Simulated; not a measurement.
**PH (triplet): one geometry, many settings**

What do other methods and options give for PH (triplet) at this geometry, and how long do they take?

Program: an electronic-structure code, Gaussian basis. Level of theory: the settings change from run to run. These are calculated values, not measurements.

17 further runs of the same task are left out: 7 that didn't finish, 10 set aside as unsound or not needed. Runs told in other sessions of the task aren't counted.

### Step 1. The geometry

The geometry is a PBE0/def2-TZVP stationary point (not a proven minimum) of the parent state, kept for this charge and spin.

2 atoms, charge 0, spin multiplicity 3.

Atoms are counted from 1 here; the program's logs count them from 0.

Bond lengths: P1–H2 1.427 Å.

### Step 2. CASSCF(2,9)/aug-cc-pVDZ

Contents of in.yaml:

```yaml
crystal:
  periodic: [false, false, false]
  atoms:
    - {symbol: P, position_ang: [0.000000, 0.000000, 0.000000]}
    - {symbol: H, position_ang: [0.000000, 0.000000, 1.427400]}
basis:
  gaussian: {orbitals: aug-cc-pVDZ}
magnetization: {spin_polarized: false, initial_magnetization: 2}
correlation: {active_space: {window: {electrons: 2, orbitals: 9}}}
```

On the command line:

```console
$ dft run in.yaml --threads 1 --pin off --events-out ev --progress --plain --max-ram 2393MiB
```

The program printed:

```text
Functional definition: HF
  name "HF"
  cite "Fock, Z. Phys. 61, 126 (1930) doi:10.1007/BF01340294"
  parent pbe
  exchange = exact_x
  correlation = 0
365 factors; integrals over basis functions are off by at most 1.1e-3 eV
mean field evaluation 1: about -9286.4273 eV, gradient 5.8e0 eV
mean field evaluation 2: about -9286.4274 eV, gradient 5.8e0 eV
mean field evaluation 4: about -9286.7410 eV, gradient 5.4e-1 eV
mean field evaluation 8: about -9286.7436 eV, gradient 8.6e-5 eV
mean field -9286.74363312 eV, -341.2815337364 hartree, gradient 1.6e-6 eV, S^2 2.000000; 0 other end points of the search recorded, 0 dependent functions left out
reference -9286.74363312 eV, -341.2815337364 hartree; 9, 7 occupied and 27, 29 virtual orbitals, 365 factors
state -9286.96014026 eV, -341.2894902270 hartree
Total energy: -9286.96014026 eV, -341.2894902270 hartree
```

Run time: 1.5 s. Hardware: 1 thread of Arm Neoverse V1, shared host.

From the report: 81 determinants; active occupations 0.99, 0.99, 0.00, 0.00, 0.00, 0.00, 0.00, 0.00, 0.00.

### Step 3. HF (UHF)/aug-cc-pVDZ

Contents of in.yaml:

```yaml
crystal:
  periodic: [false, false, false]
  atoms:
    - {symbol: P, position_ang: [0.000000, 0.000000, 0.000000]}
    - {symbol: H, position_ang: [0.000000, 0.000000, 1.427400]}
basis:
  gaussian: {orbitals: aug-cc-pVDZ, fitting: {mean_field: def2-universal-jkfit}}
magnetization: {spin_polarized: true, initial_magnetization: 2}
hamiltonian: {xc: hf}
accuracy: high
output: {forces: true, orbitals: {seedname: orbitals}}
```

The command is unchanged.

The program printed:

```text
Functional definition: HF
  name "HF"
  cite "Fock, Z. Phys. 61, 126 (1930) doi:10.1007/BF01340294"
  parent pbe
  exchange = exact_x
  correlation = 0
146 factors; integrals over basis functions are off by at most 4.4e-1 eV
mean field evaluation 1: about -9286.5318 eV, gradient 5.3e0 eV
mean field evaluation 2: about -9286.8533 eV, gradient 2.0e0 eV
mean field evaluation 4: about -9286.9206 eV, gradient 1.8e-1 eV
mean field -9286.92152229 eV, -341.2880710427 hartree, gradient 6.0e-8 eV, S^2 2.024197; 0 other end points of the search recorded, 0 dependent functions left out
the calculation of the forces begins
reference -9286.92152229 eV, -341.2880710427 hartree; 9, 7 occupied and 27, 29 virtual orbitals, 146 factors
Total energy: -9286.92152229 eV, -341.2880710427 hartree
Atom 0 at     0.000000     0.000000     0.000000 Å, force     0.000000     0.000000     0.058481 eV/Å
Atom 1 at     0.000000     0.000000     1.427400 Å, force    -0.000000    -0.000000    -0.058481 eV/Å
Dipole moment:     0.000000    -0.000000     0.114449 e Å
```

Run time: 0.12 s. Hardware: 1 thread of Arm Neoverse V1, shared host.

From the report: ⟨S²⟩ of the determinant 2.024 (pure triplet: 2.00).

### Step 4. BCCD(T) on ROHF/def2-SVPD

Contents of in.yaml:

```yaml
crystal:
  periodic: [false, false, false]
  atoms:
    - {symbol: P, position_ang: [0.000000, 0.000000, 0.000000]}
    - {symbol: H, position_ang: [0.000000, 0.000000, 1.427400]}
basis:
  gaussian: {orbitals: def2-SVPD}
magnetization: {spin_polarized: false, initial_magnetization: 2}
correlation: {method: bccd_t, electrons: outside_noble_gas}
accuracy: high
```

The command is unchanged.

The program printed:

```text
Functional definition: HF
  name "HF"
  cite "Fock, Z. Phys. 61, 126 (1930) doi:10.1007/BF01340294"
  parent pbe
  exchange = exact_x
  correlation = 0
492 factors; integrals over basis functions are off by at most 3.5e-9 eV
mean field evaluation 1: about -9283.4922 eV, gradient 5.9e0 eV
mean field evaluation 2: about -9283.4931 eV, gradient 5.9e0 eV
mean field evaluation 4: about -9283.7442 eV, gradient 4.4e-1 eV
mean field evaluation 8: about -9283.7459 eV, gradient 3.1e-4 eV
mean field evaluation 16: about -9283.7434 eV, gradient 8.2e-2 eV
mean field -9283.74594781 eV, -341.1713708331 hartree, gradient 2.5e-8 eV, S^2 2.000000; 0 other end points of the search recorded, 0 dependent functions left out
5 core orbitals not correlated: weight in the atoms' cores, before any rotation towards them, 1.000 or more for the frozen orbitals, at most 0.000 for the correlated occupied ones
reference -9283.74594781 eV, -341.1713708331 hartree; 4, 2 occupied and 23, 25 virtual orbitals, 492 factors
second order -2.46376541 eV of doubles, -0.09715023 eV of singles
cycle   1  -3.03333222 eV  change   -4.7e-1 eV  update   5.0e-2
cycle   2  -3.16884665 eV  change   -1.4e-1 eV  update   1.7e-2
cycle   3  -3.17510053 eV  change   -6.3e-3 eV  update   4.4e-3
cycle   4  -3.17570239 eV  change   -6.0e-4 eV  update   1.2e-3
cycle   5  -3.17553075 eV  change    1.7e-4 eV  update   4.4e-4
cycle   6  -3.17553432 eV  change   -3.6e-6 eV  update   1.5e-4
cycle   7  -3.17559160 eV  change   -5.7e-5 eV  update   3.8e-5
cycle   8  -3.17558431 eV  change    7.3e-6 eV  update   1.0e-5
cycle   9  -3.17558144 eV  change    2.9e-6 eV  update   2.9e-6
cycle  10  -3.17558281 eV  change   -1.4e-6 eV  update   7.1e-7
cycle  11  -3.17558286 eV  change   -4.6e-8 eV  update   2.3e-7
cycle  12  -3.17558279 eV  change    7.3e-8 eV  update   8.1e-8
cycle  13  -3.17558271 eV  change    7.9e-8 eV  update   3.0e-8
cycle  14  -3.17558268 eV  change    2.6e-8 eV  update   1.8e-8
cycle  15  -3.17558267 eV  change    7.6e-9 eV  update   1.3e-8
cycle  16  -3.17558270 eV  change   -2.5e-8 eV  update   3.9e-8
cycle  17  -3.17558271 eV  change   -6.0e-9 eV  update   1.3e-8
cycle  18  -3.17558271 eV  change   -5.6e-9 eV  update   3.3e-9
cycle  19  -3.17558271 eV  change  -4.3e-10 eV  update   1.2e-9
cycle  20  -3.17558271 eV  change   5.0e-10 eV  update  5.6e-10
perturbative correction -0.07425900 eV, -0.0027289680 hartree
Total energy: -9286.99578953 eV, -341.2908003133 hartree
```

Run time: 0.9 s. Hardware: 1 thread of Arm Neoverse V1, shared host.

From the report: correlation -3.2498 eV; largest double amplitude 0.05.

### Step 5. BCCD on UHF/aug-cc-pVDZ

Contents of in.yaml:

```yaml
crystal:
  periodic: [false, false, false]
  atoms:
    - {symbol: P, position_ang: [0.000000, 0.000000, 0.000000]}
    - {symbol: H, position_ang: [0.000000, 0.000000, 1.427400]}
basis:
  gaussian: {orbitals: aug-cc-pVDZ, point_charges: [{charge: -0.50, position_ang: [3.508, -0.913, 0.297]}]}
magnetization: {spin_polarized: true, initial_magnetization: 2}
correlation: {method: bccd, electrons: all}
accuracy: high
scf: {omitted_lower_state_checks: [cluster_reference]}
output: {forces: true}
```

The command is unchanged.

The program printed:

```text
Functional definition: HF
  name "HF"
  cite "Fock, Z. Phys. 61, 126 (1930) doi:10.1007/BF01340294"
  parent pbe
  exchange = exact_x
  correlation = 0
these checks for a lower state are left out or cut short: cluster_reference
602 factors; integrals over basis functions are off by at most 3.7e-9 eV
mean field evaluation 1: about -9286.5707 eV, gradient 5.3e0 eV
mean field evaluation 2: about -9286.5713 eV, gradient 5.3e0 eV
mean field evaluation 4: about -9286.9581 eV, gradient 5.4e-1 eV
mean field evaluation 8: about -9286.9639 eV, gradient 1.4e-3 eV
mean field -9286.96391543 eV, -341.2896289619 hartree, gradient 2.2e-8 eV, S^2 2.024462; 0 other end points of the search recorded, 0 dependent functions left out
reference -9286.96391543 eV, -341.2896289619 hartree; 9, 7 occupied and 27, 29 virtual orbitals, 602 factors
second order -2.54508854 eV of doubles, -0.00000000 eV of singles
cycle   1  -3.00047523 eV  change   -4.6e-1 eV  update   5.3e-2
cycle   2  -3.16563783 eV  change   -1.7e-1 eV  update   2.2e-2
cycle   3  -3.17143657 eV  change   -5.8e-3 eV  update   7.3e-3
cycle   4  -3.17155632 eV  change   -1.2e-4 eV  update   2.0e-3
cycle   5  -3.17109722 eV  change    4.6e-4 eV  update   8.8e-4
cycle   6  -3.17092735 eV  change    1.7e-4 eV  update   3.2e-4
cycle   7  -3.17108945 eV  change   -1.6e-4 eV  update   1.1e-4
cycle   8  -3.17105314 eV  change    3.6e-5 eV  update   4.6e-5
cycle   9  -3.17103284 eV  change    2.0e-5 eV  update   2.1e-5
cycle  10  -3.17104158 eV  change   -8.7e-6 eV  update   8.8e-6
cycle  11  -3.17104241 eV  change   -8.3e-7 eV  update   4.1e-6
cycle  12  -3.17104173 eV  change    6.8e-7 eV  update   1.8e-6
cycle  13  -3.17104102 eV  change    7.2e-7 eV  update   7.0e-7
cycle  14  -3.17104156 eV  change   -5.4e-7 eV  update   2.7e-7
cycle  15  -3.17104155 eV  change    8.0e-9 eV  update   7.3e-8
cycle  16  -3.17104155 eV  change    9.3e-9 eV  update   3.1e-8
cycle  17  -3.17104153 eV  change    1.9e-8 eV  update   1.6e-8
cycle  18  -3.17104157 eV  change   -4.1e-8 eV  update   6.2e-8
cycle  19  -3.17104158 eV  change   -1.7e-8 eV  update   2.1e-8
cycle  20  -3.17104159 eV  change   -5.9e-9 eV  update   5.6e-9
cycle  21  -3.17104159 eV  change  -8.8e-10 eV  update   1.9e-9
the calculation of the forces begins
Total energy: -9290.13495702 eV, -341.4061625910 hartree
Atom 0 at     0.000000     0.000000     0.000000 Å, force     0.011513    -0.002996    -0.287033 eV/Å
Atom 1 at     0.000000     0.000000     1.427400 Å, force     0.034304    -0.008928     0.276954 eV/Å
Dipole moment:     0.131570    -0.034243     0.091189 e Å
Checks for a lower state left out: cluster_reference
```

It took 8.5 s on 1 thread of Arm Neoverse V1, shared host.

From the report: ⟨S²⟩ of the determinant 2.024 (pure triplet: 2.00); correlation -3.1710 eV; largest double amplitude 0.07.

### Step 6. CASCI(2,4)/6-31G*

Contents of in.yaml:

```yaml
crystal:
  periodic: [false, false, false]
  atoms:
    - {symbol: P, position_ang: [0.000000, 0.000000, 0.000000]}
    - {symbol: H, position_ang: [0.000000, 0.000000, 1.427400]}
basis:
  gaussian: {orbitals: "6-31G*"}
magnetization: {spin_polarized: false, initial_magnetization: 2}
correlation: {active_space: {window: {electrons: 2, orbitals: 4}, fixed_orbitals: true}}
```

Launched as before.

The program printed:

```text
Functional definition: HF
  name "HF"
  cite "Fock, Z. Phys. 61, 126 (1930) doi:10.1007/BF01340294"
  parent pbe
  exchange = exact_x
  correlation = 0
197 factors; integrals over basis functions are off by at most 1.0e-3 eV
mean field evaluation 1: about -9285.8678 eV, gradient 6.2e0 eV
mean field evaluation 2: about -9285.8686 eV, gradient 6.2e0 eV
mean field evaluation 4: about -9286.1298 eV, gradient 4.0e-1 eV
mean field evaluation 8: about -9286.1307 eV, gradient 1.0e-4 eV
mean field -9286.13070688 eV, -341.2590091124 hartree, gradient 3.3e-7 eV, S^2 2.000000; 0 other end points of the search recorded, 0 dependent functions left out
reference -9286.13070688 eV, -341.2590091124 hartree; 9, 7 occupied and 12, 14 virtual orbitals, 197 factors
state -9286.13070688 eV, -341.2590091124 hartree
Total energy: -9286.13070688 eV, -341.2590091124 hartree
```

Wall time 0.09 s (1 thread of Arm Neoverse V1, shared host).

From the report: 2 determinants; active occupations 1.00, 1.00, 0.00, 0.00. With so small a space the active step adds no correlation: the energy is the mean field's.

[end of part 1 of 2]
